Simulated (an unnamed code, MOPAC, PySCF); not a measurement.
System: propane, C3H8 (charge 0, singlet). SMILES: CCC
Geometry from a B3LYP-D3(BJ)/def2-TZVP (unnamed code) optimisation:
```xyz
11

C     -0.0014    -0.0033     0.5859
C      0.0027     1.2725    -0.2521
C     -0.0014    -1.2696    -0.2666
H     -0.8774    -0.0057     1.2413
H      0.8715    -0.0085     1.2455
H      0.0026     2.1656     0.3757
H     -0.0044    -2.1698     0.3510
H      0.8856     1.3165    -0.8947
H     -0.8771     1.3193    -0.8989
H     -0.8813    -1.3061    -0.9138
H      0.8814    -1.3090    -0.9097
```

PM7 beside other levels, property by property. Conventions: six Cartesian d functions in 6-31G* and its kin unless marked 5d; non-relativistic; dispersion terms only where a functional's name holds one; frozen cores in correlated levels; no spin-orbit coupling; UHF or UKS for open shells; PM7 with its own dispersion and hydrogen-bond terms. Basis-set limits of correlation are two-point, X^-3; Hartree-Fock from the larger set. [CCSD(T)-MP2]/basis is that difference in the basis named. Ab initio and DFT rows: single points at B3LYP-D3(BJ) geometries (unnamed code), with unscaled harmonic terms from B3LYP/6-31G* at its own minima, enthalpies of formation by atomisation with measured atoms. Semi-empirical rows: MOPAC heats of formation at their own minima for 298 K.

Measured values: Active Thermochemical Tables 1.112 (ions: stationary electron), as tabulated in the package chemicals; Active Thermochemical Tables 1.112 (ions: stationary electron), as tabulated in the package chemicals; G2/97 table in ASE (Curtiss et al.); they hold spin-orbit and core effects, anharmonicity. Coupled cluster (unnamed code) is a level with limits of its own, used here on species with T1 under 0.025 (0.045 for open shells) and stable references: RI-MP2/CBS(cc-pVTZ,cc-pVQZ)+[CCSD(T)-MP2]/cc-pVTZ.

| property | PM7 (MOPAC) | HF/6-31G* (unnamed code) | M06-2X/def2-TZVPD (PySCF) | wB97X-V/def2-TZVPD (unnamed code) | to compare with |
|---|---|---|---|---|---|
| C-C bond dissociation enthalpy at 298 K, to [CH2]C (C2H5) + [CH3] (CH3) (kcal/mol) | 66.9 | 60.6 | 89.0 | 89.5 | 88.9 measured |
| C-H bond dissociation enthalpy at 298 K, to [CH2]CC + H atom (kcal/mol) | 87.1 | 76.5 | 100.5 | 101.0 | 102.3 coupled cluster |
| C-H bond dissociation enthalpy at 298 K, to C[CH]C + H atom (kcal/mol) | 79.7 | 73.6 | 96.8 | 96.9 | 98.6 measured |
| enthalpy of formation at 298 K (kcal/mol) | -23.1 | 207.9 | -20.5 | -22.8 | -24.9 measured |

As the rows show:
- C-C bond dissociation enthalpy at 298 K, to [CH2]C (C2H5) + [CH3] (CH3): PM7 lies 22.0 kcal/mol below the measured value.
- C-H bond dissociation enthalpy at 298 K, to [CH2]CC + H atom: PM7 lies 15.2 kcal/mol below coupled cluster.
- C-H bond dissociation enthalpy at 298 K, to C[CH]C + H atom: PM7 lies 18.9 kcal/mol below the measured value.
- enthalpy of formation at 298 K: PM7 lies 1.8 kcal/mol above the measured value.

The properties are those with a value to compare with, at most eight drawn at random. No case is left out for the size of its miss. Left out are saddle points of the reference geometry, anions that the best level run finds unbound, excited spin states, species near biochemistry, cases with under five habitual levels, runs that failed or whose electronic state is in doubt, and table entries that another table contradicts.
